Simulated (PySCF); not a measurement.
**How well do the runs reproduce experiment for C2HF3?**

**Experimental background.**

NIST CCCBDB Release 22 (SRD 101), experimental dipoles lists, for the gas: dipole moment (microwave Stark effect) 1.4 D.

How close the calculation comes is told at the end.

Compound: C2HF3.
Numbering: `[F:1][CH:2]=[C:3]([F:4])[F:5]` (hydrogens: H6 on C2)

Geometry (GFN2-xTB, Å), atoms numbered from 1 in this order:
```xyz
6
C2HF3 angstrom
F      1.4948    0.9631    0.1537
C      0.6870   -0.0926    0.0532
C     -0.6253    0.0341   -0.0568
F     -1.3134    1.1591   -0.0835
F     -1.4283   -1.0145   -0.1574
H      1.1883   -1.0471    0.0693
```

Runs made with PySCF (gas phase, on this GFN2-xTB geometry; no spin–orbit coupling):

| level | job | basis functions | wall time |
| --- | --- | --- | --- |
| CAM-B3LYP/def2-SVPD | 8 singlets by full TDDFT, 3 Tamm–Dancoff triplets, polarisability | 117 | 6.7 s |

Hardware: one thread, x86-64 server (shared host).

**Comparison with experiment**

**Dipole moment.** Measured: 1.4 D (NIST CCCBDB Release 22 (SRD 101), experimental dipoles).

| level | computed (D) | computed − measured (D) | % (from the printed values) |
| --- | --- | --- | --- |
| CAM-B3LYP/def2-SVPD | 1.33 | -0.07 | -5 |

The computed dipoles belong to one fixed geometry; measured ones are averaged over vibrations unless marked μe. Magnitudes are compared, not signs.

The geometry is computed, not the measured one. Where a level misses, the cause wasn't examined.
